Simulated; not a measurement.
**Property card for BaTiO$_{3}$**

BaTiO$_{3}$:
```
CELL_PARAMETERS angstrom
      3.93456     0.00000     0.00000
      0.00000     3.93456     0.00000
      0.00000     0.00000     3.93456
ATOMIC_POSITIONS crystal
  Ba 0.00000 0.00000 0.00000
  Ti 0.50000 0.50000 0.50000
  O  0.00000 0.50000 0.50000
  O  0.50000 0.50000 0.00000
  O  0.50000 0.00000 0.50000
```

Space group Pm-3m (No. 221), cubic perovskite; conventional cell a = b = c = 3.935 Å, α = β = γ = 90.00°.

Method: DFT-LDA with PAW potentials. The cell and atoms are relaxed at this level. Other levels are named where they apply.

Cell and energy:

Volume per atom: 12.18 Å³
Density: 6.36 g/cm³
Formation energy from the elements (no fitted shifts): -3.33 eV/atom

Electronic structure:

* **Band gap**: 1.83 eV (indirect)
* **Valence-band maximum**: at R
* **Conduction-band minimum**: at Γ
* **Smallest direct gap on the standard path**: 1.87 eV
* **Electron effective mass, band 1 of 3 at the edge**: 6.9 along [100], 0.85 along [110], 0.65 along [111] (mₑ)
* **Electron effective mass, band 2 of 3 at the edge**: 0.38 along [100], 0.61 along [110], 0.51 along [111] (mₑ)
* **Electron effective mass, band 3 of 3 at the edge**: 0.38 along [100], 0.38 along [110], 0.51 along [111] (mₑ)

Mechanics:

* **Bulk modulus (Birch–Murnaghan fit)**: 195 GPa
* **Pressure derivative B′**: 4.5
* **Elastic constants (relaxed ions, GPa)**: C11 = 349, C12 = 119, C44 = 132
* **Mechanical stability**: stable (all eigenvalues of C positive)
* **Hill bulk and shear moduli**: 196 and 125 GPa
* **Young's modulus**: 309 GPa
* **Poisson's ratio**: 0.24
* **Debye temperature from the elastic constants**: 636 K

Dielectric response:

Electronic dielectric constant ε∞ (DFPT): 6.72
Born charges (a third of the trace): Ba +2.78, Ti +7.35, O -3.38 e

Phonons:

Highest zone-centre frequency (without LO–TO term): 480 cm⁻¹
Zone-centre stability: unstable, softest mode 156i cm⁻¹
Dynamical stability on the path: unstable, down to 160i cm⁻¹

Measured values beside these (the calculation is for a static lattice, so differences also hold thermal and zero-point effects unless the basis says static lattice):

| quantity | measured | LDA | basis and source |
|---|---|---|---|
| gap (eV) | 3.20 | 1.83 (no spin–orbit coupling) | temperature not stated; as given in Yu-ichiro Matsushita, Kazuma Nakamura, Atsushi Oshiyama, Physical Review B (2011), arXiv:1104.2769 |
| a (Å) | 4.001 | 3.935 | high temperature; as given in Yubo Zhang, Jianwei Sun, John P. Perdew et al., Physical review. B. (2017), arXiv:1702.04817 |
| B₀ (GPa) | 162 | 195 | temperature not stated; as given in Yu-ichiro Matsushita, Kazuma Nakamura, Atsushi Oshiyama, Physical Review B (2011), arXiv:1104.2769 |
| ε∞ | 5.40 | 6.72 | temperature not stated; as given in arXiv:cond-mat/9706294 |

This is a known high-temperature phase of the composition, computed here at zero pressure and temperature. The LDA relaxation kept the symmetry of its start. The run is not spin-polarised. The references are the lowest solids computed at this level, not always the standard phases (solids in place of the gases). Spin–orbit coupling is left out wherever it is not named.

Potentials: the later of the program's two PAW sets.
